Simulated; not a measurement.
# BNHS (quartet): one geometry, many settings at distance B1–S2 = 3.760 Å, part 2 of 2

Gaussian basis; the settings change from run to run. The steps go on from the part before.

## 4. CCSD(T)/cc-pVDZ

in.yaml reads:

```yaml
crystal:
  periodic: [false, false, false]
  atoms:
    - {symbol: B, position_ang: [0.000000, -1.669024, 2.772058]}
    - {symbol: S, position_ang: [0.000000, 0.658576, -0.180886]}
    - {symbol: N, position_ang: [0.000000, -0.251405, -1.558772]}
    - {symbol: H, position_ang: [0.000000, 0.444406, -2.316963]}
basis:
  gaussian: {orbitals: cc-pVDZ, fitting: {mean_field: def2-universal-jkfit}, point_charges: [{charge: 0.50, position_ang: [3.453, 0.708, 0.573]}]}
magnetization: {spin_polarized: true, initial_magnetization: 3}
hamiltonian: {xc: {name: B3LYP}}
correlation: {method: ccsd_t, electrons: outside_noble_gas}
output: {forces: true}
```

The run is started by

```bash
> dft run in.yaml --threads 1 --pin off --events-out ev --progress --plain --max-ram 2393MiB
```

The log of the run:

```text
Functional definition: B3LYP
  name "B3LYP"
  cite "Stephens, Devlin, Chabalowski & Frisch, J. Phys. Chem. 98, 11623 (1994) doi:10.1021/j100096a001"
  cite "Becke, Phys. Rev. A 38, 3098 (1988) doi:10.1103/PhysRevA.38.3098"
  cite "Lee, Yang & Parr, Phys. Rev. B 37, 785 (1988) doi:10.1103/PhysRevB.37.785"
  cite "Vosko, Wilk & Nusair, Can. J. Phys. 58, 1200 (1980) doi:10.1139/p80-159"
  parameter a0 = 0.2
  parameter ax = 0.72
  parameter ac = 0.81
  exchange = (1 - a0 - ax)*slater_x + ax*b88_x + a0*exact_x
  correlation = (1 - ac)*vwn_rpa_c + ac*lyp_c
298 factors; integrals over basis functions are off by at most 2.2e-1 eV
mean field evaluation 1: about -13005.8048 eV, gradient 3.4e1 eV
mean field evaluation 2: about -13005.8064 eV, gradient 3.4e1 eV
mean field evaluation 4: about -13009.8409 eV, gradient 1.3e1 eV
mean field evaluation 8: about -13011.0300 eV, gradient 1.4e-1 eV
mean field evaluation 16: about -13011.0303 eV, gradient 8.5e-3 eV
mean field evaluation 32: about -13011.0305 eV, gradient 2.6e-6 eV
mean field evaluation 64: about -13006.1251 eV, gradient 1.9e1 eV
mean field evaluation 96: about -13011.0209 eV, gradient 4.5e-2 eV
mean field -13011.03045618 eV, -478.1465500714 hartree, gradient 4.3e-6 eV, S^2 3.759255; 6 other end points of the search recorded, 0 dependent functions left out
7 core orbitals not correlated: weight in the atoms' cores, before any rotation towards them, 1.000 or more for the frozen orbitals, at most 0.000 for the correlated occupied ones
reference -12980.14759475 eV, -477.0116258472 hartree; 9, 6 occupied and 35, 38 virtual orbitals, 298 factors
second order -9.02590553 eV of doubles, -0.29608175 eV of singles
cycle   1  -9.39568444 eV  change   -7.8e-2 eV  update   1.1e-1
cycle   2  -9.83610191 eV  change   -4.4e-1 eV  update   4.0e-2
cycle   3  -9.98094619 eV  change   -1.4e-1 eV  update   1.9e-2
cycle   4  -9.98546591 eV  change   -4.5e-3 eV  update   4.6e-3
cycle   5  -9.98562319 eV  change   -1.6e-4 eV  update   1.3e-3
cycle   6  -9.98555593 eV  change    6.7e-5 eV  update   6.6e-4
cycle   7  -9.98538932 eV  change    1.7e-4 eV  update   3.4e-4
cycle   8  -9.98537012 eV  change    1.9e-5 eV  update   1.9e-4
cycle   9  -9.98539098 eV  change   -2.1e-5 eV  update   1.2e-4
cycle  10  -9.98536796 eV  change    2.3e-5 eV  update   9.4e-5
cycle  11  -9.98538128 eV  change   -1.3e-5 eV  update   8.7e-5
cycle  12  -9.98536308 eV  change    1.8e-5 eV  update   8.2e-5
cycle  13  -9.98537513 eV  change   -1.2e-5 eV  update   7.9e-5
cycle  14  -9.98539155 eV  change   -1.6e-5 eV  update   7.7e-5
cycle  15  -9.98540016 eV  change   -8.6e-6 eV  update   7.4e-5
cycle  16  -9.98542873 eV  change   -2.9e-5 eV  update   6.7e-5
cycle  17  -9.98541342 eV  change    1.5e-5 eV  update   5.3e-5
cycle  18  -9.98539342 eV  change    2.0e-5 eV  update   3.4e-5
cycle  19  -9.98539577 eV  change   -2.3e-6 eV  update   2.4e-5
cycle  20  -9.98539512 eV  change    6.5e-7 eV  update   2.0e-5
cycle  21  -9.98539493 eV  change    1.9e-7 eV  update   1.9e-5
cycle  22  -9.98539647 eV  change   -1.5e-6 eV  update   1.9e-5
cycle  23  -9.98539540 eV  change    1.1e-6 eV  update   1.8e-5
cycle  24  -9.98539589 eV  change   -4.9e-7 eV  update   1.8e-5
cycle  25  -9.98539713 eV  change   -1.2e-6 eV  update   1.7e-5
cycle  26  -9.98539550 eV  change    1.6e-6 eV  update   1.6e-5
cycle  27  -9.98539720 eV  change   -1.7e-6 eV  update   1.3e-5
cycle  28  -9.98539814 eV  change   -9.4e-7 eV  update   9.5e-6
cycle  29  -9.98539741 eV  change    7.3e-7 eV  update   7.0e-6
cycle  30  -9.98539812 eV  change   -7.0e-7 eV  update   5.8e-6
cycle  31  -9.98539789 eV  change    2.3e-7 eV  update   5.4e-6
cycle  32  -9.98539729 eV  change    6.0e-7 eV  update   5.1e-6
cycle  33  -9.98539731 eV  change   -1.6e-8 eV  update   4.9e-6
cycle  34  -9.98539716 eV  change    1.4e-7 eV  update   4.8e-6
cycle  35  -9.98539707 eV  change    9.1e-8 eV  update   4.5e-6
cycle  36  -9.98539829 eV  change   -1.2e-6 eV  update   4.1e-6
cycle  37  -9.98539904 eV  change   -7.6e-7 eV  update   3.4e-6
cycle  38  -9.98539885 eV  change    2.0e-7 eV  update   2.6e-6
cycle  39  -9.98539865 eV  change    2.0e-7 eV  update   2.0e-6
cycle  40  -9.98539816 eV  change    4.9e-7 eV  update   1.8e-6
cycle  41  -9.98539788 eV  change    2.8e-7 eV  update   1.8e-6
cycle  42  -9.98539808 eV  change   -2.0e-7 eV  update   1.7e-6
cycle  43  -9.98539816 eV  change   -8.0e-8 eV  update   1.7e-6
cycle  44  -9.98539845 eV  change   -2.9e-7 eV  update   1.6e-6
cycle  45  -9.98539883 eV  change   -3.8e-7 eV  update   1.4e-6
cycle  46  -9.98539849 eV  change    3.4e-7 eV  update   1.1e-6
cycle  47  -9.98539824 eV  change    2.5e-7 eV  update   7.9e-7
cycle  48  -9.98539820 eV  change    3.8e-8 eV  update   5.4e-7
cycle  49  -9.98539823 eV  change   -3.0e-8 eV  update   4.2e-7
cycle  50  -9.98539834 eV  change   -1.1e-7 eV  update   3.8e-7
cycle  51  -9.98539853 eV  change   -1.8e-7 eV  update   3.6e-7
cycle   1  -9.98539835 eV  update   3.5e-7
cycle   2  -9.98539833 eV  change    2.0e-8 eV  update   3.2e-7
cycle   3  -9.98539830 eV  change    3.7e-8 eV  update   3.1e-7
cycle   4  -9.98539825 eV  change    4.7e-8 eV  update   3.1e-7
cycle   5  -9.98539824 eV  change    9.1e-9 eV  update   3.0e-7
cycle   6  -9.98539826 eV  change   -2.3e-8 eV  update   2.6e-7
cycle   7  -9.98539834 eV  change   -8.0e-8 eV  update   1.9e-7
cycle   8  -9.98539838 eV  change   -3.5e-8 eV  update   1.2e-7
cycle   9  -9.98539834 eV  change    3.8e-8 eV  update   8.7e-8
cycle  10  -9.98539833 eV  change    9.9e-9 eV  update   6.6e-8
cycle  11  -9.98539833 eV  change   -3.8e-9 eV  update   5.9e-8
cycle  12  -9.98539834 eV  change   -1.6e-9 eV  update   5.7e-8
cycle  13  -9.98539834 eV  change   -7.9e-9 eV  update   5.6e-8
cycle  14  -9.98539834 eV  change  -3.3e-10 eV  update   5.5e-8
cycle  15  -9.98539834 eV  change    6.4e-9 eV  update   5.4e-8
cycle  16  -9.98539833 eV  change    6.3e-9 eV  update   5.3e-8
cycle  17  -9.98539832 eV  change    7.6e-9 eV  update   5.0e-8
cycle  18  -9.98539832 eV  change    1.4e-9 eV  update   4.3e-8
cycle  19  -9.98539834 eV  change   -1.8e-8 eV  update   3.6e-8
cycle  20  -9.98539835 eV  change   -5.5e-9 eV  update   3.2e-8
cycle  21  -9.98539834 eV  change    3.4e-9 eV  update   2.9e-8
cycle  22  -9.98539834 eV  change    2.3e-9 eV  update   2.8e-8
cycle  23  -9.98539834 eV  change    5.4e-9 eV  update   2.7e-8
cycle  24  -9.98539833 eV  change   7.0e-10 eV  update   2.6e-8
cycle  25  -9.98539834 eV  change   -6.6e-9 eV  update   2.5e-8
cycle  26  -9.98539835 eV  change   -7.8e-9 eV  update   2.3e-8
cycle  27  -9.98539835 eV  change   -4.1e-9 eV  update   2.0e-8
cycle  28  -9.98539835 eV  change  -1.1e-10 eV  update   1.7e-8
perturbative correction -0.35427800 eV, -0.0130194762 hartree
the calculation of the forces begins
Total energy: -12990.48727110 eV, -477.3916019445 hartree
Atom 0 at     0.000000    -1.669024     2.772058 Å, force     0.023863     0.009414    -0.009384 eV/Å
Atom 1 at     0.000000     0.658576    -0.180886 Å, force     0.010130    -0.765123    -0.502621 eV/Å
Atom 2 at     0.000000    -0.251405    -1.558772 Å, force     0.109783     0.992829     1.246728 eV/Å
Atom 3 at     0.000000     0.444406    -2.316963 Å, force    -0.075635    -0.195818    -0.743234 eV/Å
Dipole moment:    -0.083886     0.260671    -0.160032 e Å
```

Run time: 96 s. Hardware: 1 thread of AMD EPYC, shared host.

From the report: ⟨S²⟩ of the determinant 3.759 (pure quartet: 3.75); correlation -10.3397 eV; T1 0.012; largest double amplitude 0.08. The orbitals are Kohn-Sham ones, so correlation energy and T1 don't compare with those on Hartree-Fock orbitals.

## 5. BCCD on UHF/def2-SVP

in.yaml reads:

```yaml
crystal:
  periodic: [false, false, false]
  atoms:
    - {symbol: B, position_ang: [0.000000, -1.669024, 2.772058]}
    - {symbol: S, position_ang: [0.000000, 0.658576, -0.180886]}
    - {symbol: N, position_ang: [0.000000, -0.251405, -1.558772]}
    - {symbol: H, position_ang: [0.000000, 0.444406, -2.316963]}
basis:
  gaussian: {orbitals: def2-SVP}
magnetization: {spin_polarized: true, initial_magnetization: 3}
correlation: {method: bccd, electrons: outside_noble_gas}
scf: {omitted_lower_state_checks: [cluster_reference]}
output: {forces: true}
```

Same command.

The log of the run:

```text
Functional definition: HF
  name "HF"
  cite "Fock, Z. Phys. 61, 126 (1930) doi:10.1007/BF01340294"
  parent pbe
  exchange = exact_x
  correlation = 0
these checks for a lower state are left out or cut short: cluster_reference
501 factors; integrals over basis functions are off by at most 1.2e-3 eV
mean field evaluation 1: about -12972.9229 eV, gradient 1.6e1 eV
mean field evaluation 2: about -12972.9275 eV, gradient 1.6e1 eV
mean field evaluation 4: about -12974.6617 eV, gradient 3.0e0 eV
mean field evaluation 8: about -12975.0096 eV, gradient 2.6e-1 eV
mean field evaluation 16: about -12974.1704 eV, gradient 7.5e0 eV
mean field evaluation 32: about -12975.0126 eV, gradient 6.6e-2 eV
mean field evaluation 64: about -12975.0116 eV, gradient 4.1e-2 eV
mean field evaluation 96: about -12974.9591 eV, gradient 6.3e-1 eV
mean field evaluation 128: about -12974.9551 eV, gradient 1.0e-1 eV
mean field evaluation 160: about -12975.0126 eV, gradient 2.7e-3 eV
mean field -12975.01263349 eV, -476.8229195013 hartree, gradient 4.3e-6 eV, S^2 3.782045; 13 other end points of the search recorded, 0 dependent functions left out
7 core orbitals not correlated: weight in the atoms' cores, before any rotation towards them, 1.000 or more for the frozen orbitals, at most 0.000 for the correlated occupied ones
reference -12975.01263349 eV, -476.8229195013 hartree; 9, 6 occupied and 35, 38 virtual orbitals, 501 factors
second order -7.92263974 eV of doubles, -0.00000000 eV of singles
cycle   1  -8.71622546 eV  change   -7.9e-1 eV  update   1.1e-1
cycle   2  -9.23941452 eV  change   -5.2e-1 eV  update   5.1e-2
cycle   3  -9.37689361 eV  change   -1.4e-1 eV  update   3.7e-2
cycle   4  -9.37146356 eV  change    5.4e-3 eV  update   2.4e-2
cycle   5  -9.36037581 eV  change    1.1e-2 eV  update   1.4e-2
cycle   6  -9.34946688 eV  change    1.1e-2 eV  update   7.6e-3
cycle   7  -9.33750155 eV  change    1.2e-2 eV  update   2.8e-3
cycle   8  -9.33842580 eV  change   -9.2e-4 eV  update   1.3e-3
cycle   9  -9.33979748 eV  change   -1.4e-3 eV  update   7.3e-4
cycle  10  -9.33946596 eV  change    3.3e-4 eV  update   2.6e-4
cycle  11  -9.33961726 eV  change   -1.5e-4 eV  update   1.5e-4
cycle  12  -9.33963565 eV  change   -1.8e-5 eV  update   1.1e-4
cycle  13  -9.33965640 eV  change   -2.1e-5 eV  update   9.8e-5
cycle  14  -9.33966197 eV  change   -5.6e-6 eV  update   9.5e-5
cycle  15  -9.33964755 eV  change    1.4e-5 eV  update   9.3e-5
cycle  16  -9.33962619 eV  change    2.1e-5 eV  update   9.1e-5
cycle  17  -9.33966382 eV  change   -3.8e-5 eV  update   8.6e-5
cycle  18  -9.33971448 eV  change   -5.1e-5 eV  update   7.6e-5
cycle  19  -9.33974667 eV  change   -3.2e-5 eV  update   6.4e-5
cycle  20  -9.33970512 eV  change    4.2e-5 eV  update   4.8e-5
cycle  21  -9.33966796 eV  change    3.7e-5 eV  update   3.2e-5
cycle  22  -9.33966165 eV  change    6.3e-6 eV  update   1.9e-5
cycle  23  -9.33967118 eV  change   -9.5e-6 eV  update   1.1e-5
cycle  24  -9.33967551 eV  change   -4.3e-6 eV  update   5.9e-6
cycle  25  -9.33967549 eV  change    1.3e-8 eV  update   3.3e-6
cycle  26  -9.33967296 eV  change    2.5e-6 eV  update   2.0e-6
cycle  27  -9.33967064 eV  change    2.3e-6 eV  update   1.2e-6
cycle  28  -9.33967054 eV  change    9.6e-8 eV  update   7.5e-7
cycle  29  -9.33967072 eV  change   -1.8e-7 eV  update   5.7e-7
cycle  30  -9.33967102 eV  change   -3.0e-7 eV  update   4.8e-7
cycle  31  -9.33967099 eV  change    3.1e-8 eV  update   4.4e-7
cycle   1  -9.33967015 eV  update   3.9e-7
cycle   2  -9.33967018 eV  change   -2.7e-8 eV  update   3.6e-7
cycle   3  -9.33967014 eV  change    3.9e-8 eV  update   3.6e-7
cycle   4  -9.33967012 eV  change    1.9e-8 eV  update   3.5e-7
cycle   5  -9.33967018 eV  change   -6.0e-8 eV  update   3.4e-7
cycle   6  -9.33967015 eV  change    2.8e-8 eV  update   3.2e-7
cycle   7  -9.33967017 eV  change   -1.4e-8 eV  update   3.1e-7
cycle   8  -9.33967022 eV  change   -5.3e-8 eV  update   2.6e-7
cycle   9  -9.33967013 eV  change    8.9e-8 eV  update   1.7e-7
cycle  10  -9.33967012 eV  change    5.3e-9 eV  update   7.4e-8
cycle  11  -9.33967014 eV  change   -1.8e-8 eV  update   3.1e-8
cycle  12  -9.33967014 eV  change    2.2e-9 eV  update   1.6e-8
cycle  13  -9.33967015 eV  change   -7.2e-9 eV  update   7.9e-9
cycle  14  -9.33967015 eV  change   -1.7e-9 eV  update   4.1e-9
cycle  15  -9.33967015 eV  change  -9.2e-11 eV  update   2.4e-9
the calculation of the forces begins
Total energy: -12984.35230364 eV, -477.1661460486 hartree
Atom 0 at     0.000000    -1.669024     2.772058 Å, force     0.000000     0.012639    -0.014101 eV/Å
Atom 1 at     0.000000     0.658576    -0.180886 Å, force    -0.000000    -1.326718    -1.263088 eV/Å
Atom 2 at     0.000000    -0.251405    -1.558772 Å, force     0.000000     1.708232     1.773140 eV/Å
Atom 3 at     0.000000     0.444406    -2.316963 Å, force    -0.000000    -0.394153    -0.495951 eV/Å
Dipole moment:    -0.000000     0.343937    -0.112973 e Å
Checks for a lower state left out: cluster_reference
```

Run time: 82 s. Hardware: 1 thread of AMD EPYC, shared host; peak memory 0.28 GiB.

From the report: ⟨S²⟩ of the determinant 3.782 (pure quartet: 3.75); correlation -9.3397 eV; largest double amplitude 0.08.

## 6. The runs in one table

| level | correlated | functions | energy (eV) | time |
| --- | --- | --- | --- | --- |
| HF/6-31G* |  | 51 | -12979.7341 | 15 s |
| BCCD on UHF/STO-3G | outside noble gas | 20 | -12835.4996 | 32 s |
| CCSD(T)/cc-pVDZ (beside a point charge, on B3LYP orbitals) | outside noble gas | 51 | -12990.4873 | 96 s |
| BCCD on UHF/def2-SVP | outside noble gas | 51 | -12984.3523 | 82 s |

## 7. Outcome

The summary covers parts 1 to 2.

| quantity | value |
| --- | --- |
| runs | 4 |
| quickest | HF/6-31G*, 15 s |
| slowest | CCSD(T)/cc-pVDZ (beside a point charge, on B3LYP orbitals), 96 s |

**Reading.** Total energies in different bases, with other cores or another treatment of relativity can't be set against each other. CCSD(T)/cc-pVDZ (beside a point charge, on B3LYP orbitals) took 7 times as long as HF/6-31G*; the jobs differ in more than the method.
